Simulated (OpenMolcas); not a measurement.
**M06-2X/ANO-RCC-VDZP (DKH8) run of SiS (SMILES [Si-]#[S+])**

What is the vertical ionisation energy of SiS at M06-2X/ANO-RCC-VDZP (DKH8)? 

The results are computed with OpenMolcas 26.06.

**Experimental background.**

From NIST CCCBDB, for the gas: dipole moment 1.73 D.

The results are compared with them further down.

## 1. The molecule

SiS: 2 atoms, total charge 0, spin state singlet. SMILES: `[Si-]#[S+]`. Geometry: the measured bond length.

Bond lengths: Si1–S2 1.929 Å.

## 2. Energy and gradient at M06-2X/ANO-RCC-VDZP (DKH8)

geom.xyz

```xyz
2

Si     0.000000     0.000000     0.000000
S      0.000000     0.000000     1.929321
```

job.inp

```
&gateway
  coord
  geom.xyz
  basis
  ANO-RCC-VDZP
  group
  NoSym

&seward
  relativistic
  R08O02
  expert

&scf
  ksdft
  M062X
  prorbitals
  0

&alaska
```

Started as:

```
$ export MOLCAS_MEM=1860
$ pymolcas job.inp > job.log
```

Standard output:

```text
--- Start Module: gateway ---
[...]
--- Stop Module: gateway /rc=_RC_ALL_IS_WELL_ ---
[...]
 ###    WARNING:  EXPERT option is ON!                                       ###
 ###############################################################################
               SEWARD will generate:
[...]
      Basis functions           36
[...]
--- Start Module: scf ---
[...]
       Convergence after  10 Iterations
[...]
::    Total KS-DFT energy                            -689.4032756785
[...]
      Total spin, S                                     0.0000000000
[...]
      Total electronic charge=   30.000000
      Total            charge=   -0.000000
[...]
      Dipole Moment (debye):
      Origin of the operator (angstrom)=    0.0000    0.0000    1.0289
                   X=  3.3326E-13               Y=  1.3112E-12               Z= -1.9185E+00           Total=  1.9185E+00
      Quadrupole Moment (debye*angstrom):
[...]
--- Stop Module: scf /rc=_RC_ALL_IS_WELL_ ---
[...]
--- Start Module: alaska ---
[...]
 *              Molecular gradients               *
 **************************************************
  Irreducible representation: a
 ------------------------------------------------------------------------------------------
                              X                       Y                       Z
 ------------------------------------------------------------------------------------------
  SI1              -1.12451113919514E-14    2.20654830821410E-14    5.19798670669758E-03
  S2                1.12440240134053E-14   -2.20661674847627E-14   -5.19798670669047E-03
 ------------------------------------------------------------------------------------------
--- Stop Module: alaska /rc=_RC_ALL_IS_WELL_ ---
[...]
```

Run time: 6.9 s. Hardware: 1 thread of Arm Neoverse V1, shared host; peak memory 0.39 GiB.

## 3. The doublet cation

geom.xyz is that of step 2.

job.input

```
* SSi Kohn-Sham DFT
&GATEWAY
Coord=geom.xyz
Basis=ANO-RCC-VDZP
Group=NoSym
&SEWARD
Relativistic=R08O02
Expert
&SCF
UHF
Charge=1
Spin=2
KSDFT=M062X
PrOrbitals=0
&ALASKA
```

Started as:

```
$ export MOLCAS_MEM=1860
$ pymolcas job.input > job.log
```

Standard output:

```text
--- Start Module: gateway ---
[...]
--- Stop Module: gateway /rc=_RC_ALL_IS_WELL_ ---
[...]
 ###    WARNING:  EXPERT option is ON!                                       ###
 ###############################################################################
               SEWARD will generate:
[...]
      Basis functions           36
[...]
--- Start Module: scf ---
[...]
       Convergence after  18 Iterations
[...]
::    Total KS-DFT energy                            -689.0174667061
[...]
      Total spin, S                                     0.5051996663
[...]
      Total electronic charge=   29.000000
      Total            charge=    1.000000
[...]
      Dipole Moment (debye):
      Origin of the operator (angstrom)=    0.0000    0.0000    1.0289
                   X=  2.4658E-13               Y=  2.6556E-12               Z= -3.8758E+00           Total=  3.8758E+00
      Center of Charge (angstrom)
[...]
--- Stop Module: scf /rc=_RC_ALL_IS_WELL_ ---
[...]
--- Start Module: alaska ---
[...]
 *              Molecular gradients               *
 **************************************************
  Irreducible representation: a
 ------------------------------------------------------------------------------------------
                              X                       Y                       Z
 ------------------------------------------------------------------------------------------
  SI1              -9.55054837060900E-15   -1.09033694319494E-14   -7.02543641881697E-02
  S2                9.55076859917528E-15    1.08962408026652E-14    7.02543641881768E-02
 ------------------------------------------------------------------------------------------
--- Stop Module: alaska /rc=_RC_ALL_IS_WELL_ ---
[...]
```

Wall time 9 s (1 thread of Arm Neoverse V1, shared host); peak memory 0.39 GiB.

## 4. Summary of results

At M06-2X/ANO-RCC-VDZP (DKH8):

```
                                          quantity          value
                         singlet SiS: total energy  -689.40328 Eh
                        singlet SiS: dipole moment         1.92 D
                          singlet SiS: HOMO energy       -9.05 eV
                          singlet SiS: LUMO energy       -1.44 eV
                        singlet SiS: HOMO–LUMO gap        7.61 eV
             singlet SiS: largest force on an atom     0.267 eV/Å
                      doublet cation: total energy  -689.01747 Eh
doublet cation: HOMO energy (highest over α and β)      -16.11 eV
 doublet cation: LUMO energy (lowest over α and β)      -11.81 eV
                              doublet cation: ⟨S²⟩          0.760
vertical ionisation energy (to the doublet cation)      10.498 eV
```

What this shows: This program's gradients are faulty for this kind of reference, so any forces in the log (doublet cation) can't be trusted; the energy can. Removing an electron at fixed nuclei costs 10.50 eV (242 kcal/mol). The largest force (singlet SiS) is 0.27 eV/Å: the shape isn't a stationary point for this species at this level. The negative HOMO energy of the first species, 9.05 eV, lies 1.45 eV below that difference. At M06-2X/ANO-RCC-VDZP: Experiment gives 1.73 D for the dipole moment (NIST CCCBDB), so the computed value is 0.19 D (11 %) too high.
